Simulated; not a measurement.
# BH2+ (triplet): one geometry, many settings at angle H2–B1–H3 = 139.8°

What do other methods and options give for BH2+ (triplet) at this geometry, and how long do they take?

The runs use an electronic-structure code, Gaussian basis; the settings change from run to run.

12 further runs of the same task are left out: 2 for a known fault of the program, 7 that didn't finish, 3 set aside as unsound or not needed.

## (1) What is computed

The geometry derives from a PBE0/def2-TZVP stationary point (not a proven minimum). One angle is set to the value named; bond lengths are kept.

3 atoms, charge 1, spin multiplicity 3.

Atoms are counted from 1 here; the program's logs count them from 0.

Bond lengths: B1–H2 1.291 Å, B1–H3 1.291 Å. Angles: H2–B1–H3 139.8°.

## (2) NEVPT2(2,3)/def2-SVPD

in.yaml

```yaml
crystal:
  periodic: [false, false, false]
  atoms:
    - {symbol: B, position_ang: [0.000000, 0.000000, -0.069720]}
    - {symbol: H, position_ang: [0.000000, 1.212259, 0.373904]}
    - {symbol: H, position_ang: [0.000000, -1.212259, 0.373904]}
basis:
  gaussian: {orbitals: def2-SVPD}
total_charge: 1
magnetization: {spin_polarized: false, initial_magnetization: 2}
correlation: {method: sc_nevpt2, electrons: all, active_space: {window: {electrons: 2, orbitals: 3}, states: [{multiplicity: 3, weights: [1, 1]}], root: 1}}
accuracy: high
scf: {lower_state_search: off}
output: {forces: true}
```

Launch:

```bash
$ dft run in.yaml --threads 1 --pin off --events-out ev --progress --plain --max-ram 2393MiB
```

Output, cut to the lines that bear on the results:

```text
Functional definition: HF
  name "HF"
  cite "Fock, Z. Phys. 61, 126 (1930) doi:10.1007/BF01340294"
  parent pbe
[...]
677 factors; integrals over basis functions are off by at most 2.4e-9 eV
[...]
mean field -687.07471764 eV, -25.2495301571 hartree, gradient 2.1e-9 eV, S^2 2.000000; 0 other end points of the search recorded, 0 dependent functions left out
reference -687.07471764 eV, -25.2495301571 hartree; 4, 2 occupied and 32, 34 virtual orbitals, 677 factors
state -687.04490179 eV, -25.2484344452 hartree
state -686.05575094 eV, -25.2120838216 hartree
state -687.04490179 eV, -25.2484344452 hartree; corrected -688.59045276 eV, -25.3052323954 hartree
state -686.05575094 eV, -25.2120838216 hartree; corrected -687.65725250 eV, -25.2709379185 hartree
[...]
WARN: the results are in doubt because the forces break the atoms' symmetry
Total energy: -687.65725250 eV, -25.2709379185 hartree
Atom 0 at     0.000000     0.000000    -0.069720 Å, force     0.000000    -3.886524    -0.393617 eV/Å
Atom 1 at     0.000000     1.212259     0.373904 Å, force    -0.000000     2.097833     0.907941 eV/Å
Atom 2 at     0.000000    -1.212259     0.373904 Å, force     0.000000     1.788690    -0.514325 eV/Å
Dipole moment:    -0.000000     0.308824    -0.026731 e Å
In doubt: the forces break the atoms' symmetry
Checks for a lower state left out: stability, starts, cluster_reference, orbital_swaps, neighbouring_geometries, increment
```

Run time: 0.48 s. Hardware: 1 thread of Arm Neoverse V2, shared host.

From the report: 5 determinants; active occupations (of the averaged states) 1.00, 0.50, 0.50. Mind the lines of doubt at the end of the log.

## (3) CCSD(T) on UHF/def2-SVPD

in.yaml

```yaml
crystal:
  periodic: [false, false, false]
  atoms:
    - {symbol: B, position_ang: [0.000000, 0.000000, -0.069720]}
    - {symbol: H, position_ang: [0.000000, 1.212259, 0.373904]}
    - {symbol: H, position_ang: [0.000000, -1.212259, 0.373904]}
basis:
  gaussian: {orbitals: def2-SVPD}
total_charge: 1
magnetization: {spin_polarized: true, initial_magnetization: 2}
correlation: {method: ccsd_t, electrons: all}
output: {forces: true}
```

The command is unchanged.

Output, cut to the lines that bear on the results:

```text
Functional definition: HF
  name "HF"
  cite "Fock, Z. Phys. 61, 126 (1930) doi:10.1007/BF01340294"
  parent pbe
[...]
361 factors; integrals over basis functions are off by at most 8.4e-4 eV
[...]
mean field -687.29911946 eV, -25.2577767722 hartree, gradient 2.7e-6 eV, S^2 2.030368; 7 other end points of the search recorded, 0 dependent functions left out
determinant -687.29911946 eV, -25.2577767722 hartree, with singles and doubles -689.16683109 eV, -25.3264139084 hartree
determinant -686.19441433 eV, -25.2171796073 hartree, with singles and doubles -688.22891499 eV, -25.2919461276 hartree
determinant -684.06822479 eV, -25.1390435828 hartree, with singles and doubles -686.27796271 eV, -25.2202499538 hartree
reference -687.29911946 eV, -25.2577767722 hartree; 4, 2 occupied and 32, 34 virtual orbitals, 361 factors
second order -1.30889394 eV of doubles, -0.00000000 eV of singles
cycle   1  -1.83757265 eV  change   -1.1e-1 eV  update   1.8e-2
[...]
cycle  11  -1.84921964 eV  change    2.2e-7 eV  update   3.2e-7
perturbative correction -0.03422739 eV, -0.0012578335 hartree
[...]
Total energy: -689.18256649 eV, -25.3269921739 hartree
Atom 0 at     0.000000     0.000000    -0.069720 Å, force    -0.000000    -0.000000    -3.040421 eV/Å
Atom 1 at     0.000000     1.212259     0.373904 Å, force    -0.000000     0.263074     1.520210 eV/Å
Atom 2 at     0.000000    -1.212259     0.373904 Å, force     0.000000    -0.263074     1.520210 eV/Å
Dipole moment:     0.000000     0.000000     0.185688 e Å
```

It took 1.2 s on 1 thread of Arm Neoverse V2, shared host.

From the report: ⟨S²⟩ of the determinant 2.030 (pure triplet: 2.00); correlation -1.8834 eV; T1 0.018; largest double amplitude 0.07.

## (4) CASSCF(4,3)/def2-SVPD

Edit in.yaml of step 3 so:

```diff
@@ -9,4 +9,3 @@
 total_charge: 1
-magnetization: {spin_polarized: true, initial_magnetization: 2}
-correlation: {method: ccsd_t, electrons: all}
-output: {forces: true}
+magnetization: {spin_polarized: false, initial_magnetization: 2}
+correlation: {active_space: {window: {electrons: 4, orbitals: 3}}}
```

Same command.

Output:

```text
Functional definition: HF
  name "HF"
  cite "Fock, Z. Phys. 61, 126 (1930) doi:10.1007/BF01340294"
  parent pbe
  exchange = exact_x
  correlation = 0
361 factors; integrals over basis functions are off by at most 8.4e-4 eV
mean field evaluation 1: about -686.5566 eV, gradient 7.2e0 eV
mean field evaluation 2: about -686.5567 eV, gradient 7.2e0 eV
mean field evaluation 4: about -687.0689 eV, gradient 5.2e-1 eV
mean field evaluation 8: about -687.0747 eV, gradient 8.0e-4 eV
mean field evaluation 16: about -687.0937 eV, gradient 1.6e-3 eV
mean field evaluation 32: about -686.0694 eV, gradient 8.4e-6 eV
mean field evaluation 64: about -686.0689 eV, gradient 1.2e-2 eV
mean field -687.09373171 eV, -25.2502289116 hartree, gradient 5.5e-6 eV, S^2 2.000000; 7 other end points of the search recorded, 0 dependent functions left out
reference -687.09373171 eV, -25.2502289116 hartree; 4, 2 occupied and 32, 34 virtual orbitals, 361 factors
state -687.09373171 eV, -25.2502289116 hartree
Total energy: -687.09373171 eV, -25.2502289116 hartree
```

It took 0.4 s on 1 thread of Arm Neoverse V2, shared host.

From the report: 9 determinants; active occupations 2.00, 1.00, 1.00. With so small a space the active step adds no correlation: the energy is the mean field's.

## (5) CCSDT on UHF/x2c-TZVPPall

in.yaml

```yaml
crystal:
  periodic: [false, false, false]
  atoms:
    - {symbol: B, position_ang: [0.000000, 0.000000, -0.069720]}
    - {symbol: H, position_ang: [0.000000, 1.212259, 0.373904]}
    - {symbol: H, position_ang: [0.000000, -1.212259, 0.373904]}
basis:
  gaussian: {orbitals: x2c-TZVPPall}
total_charge: 1
magnetization: {spin_polarized: true, initial_magnetization: 2}
correlation: {method: ccsdt, electrons: outside_noble_gas}
scf: {omitted_lower_state_checks: [cluster_reference]}
output: {forces: true}
```

Same command.

Output, cut to the lines that bear on the results:

```text
Functional definition: HF
  name "HF"
  cite "Fock, Z. Phys. 61, 126 (1930) doi:10.1007/BF01340294"
  parent pbe
[...]
682 factors; integrals over basis functions are off by at most 2.0e-7 eV
[...]
mean field -688.29131218 eV, -25.2942391819 hartree, gradient 4.8e-6 eV, S^2 2.032071; 6 other end points of the search recorded, 0 dependent functions left out
1 core orbitals not correlated: weight in the atoms' cores, before any rotation towards them, 1.000 or more for the frozen orbitals, at most 0.000 for the correlated occupied ones
reference -688.29131218 eV, -25.2942391819 hartree; 3, 1 occupied and 55, 57 virtual orbitals, 682 factors
second order -1.46773268 eV of doubles, -0.00000000 eV of singles
cycle   1  -1.77319446 eV  change   -3.1e-1 eV  update   5.5e-2
[...]
cycle  14  -2.05062681 eV  change   -1.5e-7 eV  update   1.9e-7
[...]
Total energy: -690.34193899 eV, -25.3695983271 hartree
Relativity: scalar
Atom 0 at     0.000000     0.000000    -0.069720 Å, force     0.000000     0.000000    -2.948198 eV/Å
Atom 1 at     0.000000     1.212259     0.373904 Å, force    -0.000000     0.147138     1.474099 eV/Å
Atom 2 at     0.000000    -1.212259     0.373904 Å, force    -0.000000    -0.147138     1.474099 eV/Å
Dipole moment:    -0.000000     0.000000     0.185854 e Å
Checks for a lower state left out: cluster_reference
```

It took 52 s on 1 thread of Arm Neoverse V2, shared host; peak memory 0.72 GiB.

From the report: ⟨S²⟩ of the determinant 2.032 (pure triplet: 2.00); correlation -2.0506 eV; T1 0.023; largest double amplitude 0.09.

## (6) All runs side by side

 † marks a result that the program doubts.

```tsv
level	correlated	functions	energy (eV)	time
NEVPT2(2,3)/def2-SVPD (excited root 1 of an average) †	all	36	-687.6573	0.48 s
CCSD(T) on UHF/def2-SVPD	all	36	-689.1826	1.2 s
CASSCF(4,3)/def2-SVPD		36	-687.0937	0.4 s
CCSDT on UHF/x2c-TZVPPall	outside noble gas	59	-690.3419	52 s
```

## (7) Outcome

| quantity | value |
| --- | --- |
| runs | 4 |
| quickest | CASSCF(4,3)/def2-SVPD, 0.4 s |
| slowest | CCSDT on UHF/x2c-TZVPPall, 52 s |

What this shows: Total energies in different bases, with other cores or another treatment of relativity can't be set against each other. CCSDT on UHF/x2c-TZVPPall took 130 times as long as CASSCF(4,3)/def2-SVPD; the jobs differ in more than the method.
